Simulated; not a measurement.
# SiH− (triplet): inputs that go wrong at distance Si1–H2 = 1.559 Å

4 inputs are run for SiH− (triplet) as typed; the log has to tell whether the result can be used and what must change.

Computed with an electronic-structure code, Gaussian basis. Level: the settings change from run to run.

13 further runs of the same task are left out: 1 for a known fault of the program, 8 that didn't finish, 4 set aside as unsound or not needed. Runs told in other sessions of the task aren't counted.

## Step 1: The system

The geometry derives from a PBE0/def2-TZVPD stationary point (not a proven minimum). One bond is set to the value named and the two fragments are kept rigid.

2 atoms, charge -1, spin multiplicity 3.

Atoms are counted from 1 here; the program's logs count them from 0.

Bond lengths: Si1–H2 1.559 Å.

Geometry (Å):

```xyz
2
HSi
Si    0.00000    0.00000    0.00000
H     0.00000    0.00000    1.55940
```

## Step 2: Attempt 1

File in.yaml:

```yaml
crystal:
  periodic: [false, false, false]
  atoms:
    - {symbol: Si, position_ang: [0.000000, 0.000000, 0.000000]}
    - {symbol: H, position_ang: [0.000000, 0.000000, 1.559400]}
basis:
  gaussian: {orbitals: x2c-TZVPPall}
total_charge: -1
magnetization: {spin_polarized: false, initial_magnetization: 2}
correlation: {method: fic_mrcisd_q, electrons: valence, active_space: {window: {electrons: 5, orbitals: 4}}}
```

Started as:

```
dft run in.yaml --threads 1 --pin off --events-out ev --progress --plain --max-ram 2393MiB
```

The log of the run:

```text
Functional definition: HF
  name "HF"
  cite "Fock, Z. Phys. 61, 126 (1930) doi:10.1007/BF01340294"
  parent pbe
  exchange = exact_x
  correlation = 0
322 factors; integrals over basis functions are off by at most 6.7e-4 eV
mean field evaluation 1: about -7892.0951 eV, gradient 8.9e0 eV
mean field evaluation 2: about -7892.1037 eV, gradient 8.8e0 eV
mean field evaluation 4: about -7892.6799 eV, gradient 9.7e-1 eV
mean field evaluation 8: about -7892.6866 eV, gradient 9.4e-4 eV
mean field -7892.68655064 eV, -290.0508808810 hartree, gradient 6.6e-6 eV, S^2 2.000000; 0 other end points of the search recorded, 0 dependent functions left out
reference -7892.68655064 eV, -290.0508808810 hartree; 9, 7 occupied and 47, 49 virtual orbitals, 322 factors
Error: 5 electrons in 4 orbitals form no window around the highest filled level of the reference
```

Wall time 0.21 s (1 thread of Arm Neoverse V1, shared host).

**Diagnosis.** The run stopped with an error. The active window can't be built from these electrons and orbitals. Fix: choose counts that fit the spin, the electrons and the basis.

## Step 3: Attempt 2

File in.yaml:

```yaml
crystal:
  periodic: [false, false, false]
  atoms:
    - {symbol: Si, position_ang: [0.000000, 0.000000, 0.000000]}
    - {symbol: H, position_ang: [0.000000, 0.000000, 1.559400]}
basis:
  gaussian: {orbitals: "6-31++G**"}
total_charge: -1
magnetization: {spin_polarized: false, initial_magnetization: 2}
correlation: {method: sc_nevpt2, electrons: all, active_space: {window: {electrons: 2, orbitals: 1}}}
accuracy: high
```

The command is unchanged.

The log of the run:

```text
Functional definition: HF
  name "HF"
  cite "Fock, Z. Phys. 61, 126 (1930) doi:10.1007/BF01340294"
  parent pbe
  exchange = exact_x
  correlation = 0
451 factors; integrals over basis functions are off by at most 3.5e-9 eV
mean field evaluation 1: about -7874.6186 eV, gradient 1.1e1 eV
mean field evaluation 2: about -7874.6517 eV, gradient 1.0e1 eV
mean field evaluation 4: about -7875.9249 eV, gradient 1.3e0 eV
mean field evaluation 8: about -7875.9628 eV, gradient 2.0e-3 eV
mean field -7875.96275015 eV, -289.4362925486 hartree, gradient 2.5e-8 eV, S^2 2.000000; 0 other end points of the search recorded, 0 dependent functions left out
reference -7875.96275015 eV, -289.4362925486 hartree; 9, 7 occupied and 20, 22 virtual orbitals, 451 factors
Error: 2 electrons in 1 orbitals form no window around the highest filled level of the reference
```

Wall time 0.21 s (1 thread of Arm Neoverse V1, shared host).

Diagnosis: The run stopped with an error. The active window can't be built from these electrons and orbitals. Cure: choose counts that fit the spin, the electrons and the basis.

## Step 4: Attempt 3

File in.yaml:

```yaml
crystal:
  periodic: [false, false, false]
  atoms:
    - {symbol: Si, position_ang: [0.000000, 0.000000, 0.000000]}
    - {symbol: H, position_ang: [0.000000, 0.000000, 1.559400]}
basis:
  gaussian: {orbitals: cc-pVDZ}
total_charge: -1
magnetization: {spin_polarized: false, initial_magnetization: 2}
correlation: {active_space: {window: {electrons: 4, orbitals: 4}, states: [{multiplicity: 3, irrep: T2g, weights: [1]}]}}
accuracy: high
scf: {lower_state_search: light}
```

Same command.

The log of the run:

```text
Functional definition: HF
  name "HF"
  cite "Fock, Z. Phys. 61, 126 (1930) doi:10.1007/BF01340294"
  parent pbe
  exchange = exact_x
  correlation = 0
413 factors; integrals over basis functions are off by at most 4.0e-9 eV
mean field evaluation 1: about -7875.6044 eV, gradient 7.5e0 eV
mean field evaluation 2: about -7875.6126 eV, gradient 7.5e0 eV
mean field evaluation 4: about -7876.0471 eV, gradient 5.7e-1 eV
mean field evaluation 8: about -7876.0539 eV, gradient 1.4e-3 eV
mean field -7876.05386768 eV, -289.4396410560 hartree, gradient 9.3e-9 eV, S^2 2.000000; 0 other end points of the search recorded, 0 dependent functions left out
reference -7876.05386768 eV, -289.4396410560 hartree; 9, 7 occupied and 14, 16 virtual orbitals, 413 factors
Error: the irrep T2g is not accepted for these orbitals, which take A1, B1, B2, A2, or 1 to 4
```

Wall time 0.18 s (1 thread of Arm Neoverse V1, shared host).

Diagnosis: The run stopped with an error. The symmetry label isn't among those of the (sub)group in which the program labels its orbitals. Cure: name an irrep that the log lists.

## Step 5: Attempt 4

File in.yaml:

```yaml
crystal:
  periodic: [false, false, false]
  atoms:
    - {symbol: Si, position_ang: [0.000000, 0.000000, 0.000000]}
    - {symbol: H, position_ang: [0.000000, 0.000000, 1.559400]}
basis:
  gaussian: {orbitals: cc-pVTZ}
total_charge: -1
magnetization: {spin_polarized: false, initial_magnetization: 2}
hamiltonian: {xc: r2scan}
correlation: {method: sc_nevpt2, electrons: all, active_space: {window: {electrons: 4, orbitals: 4}}}
scf: {lower_state_search: full}
```

Launched as before.

The log of the run:

```text
Error: invalid value for `correlation.active_space`: it starts from restricted Hartree–Fock orbitals; set hamiltonian.xc: hf without magnetization.spin_polarized
```

Run time: 0.03 s. Hardware: 1 thread of Arm Neoverse V1, shared host.

**Diagnosis.** The run was refused. An active space is asked on a functional's orbitals. Fix: start from Hartree-Fock.

## Step 6: How the runs ended

```tsv
attempt	level	ended	cause	time
1	MRCISD+Q(5,4)/x2c-TZVPPall	stopped by an error	the active window can't be built from these electrons and orbitals	0.21 s
2	NEVPT2(2,1)/6-31++G**	stopped by an error	the active window can't be built from these electrons and orbitals	0.21 s
3	CASSCF(4,4)/cc-pVDZ	stopped by an error	the symmetry label isn't among those of the (sub)group in which the program labels its orbitals	0.18 s
4	NEVPT2(4,4)/cc-pVTZ	refused	an active space is asked on a functional's orbitals	0.03 s
```

3 stopped by an error, 1 refused.
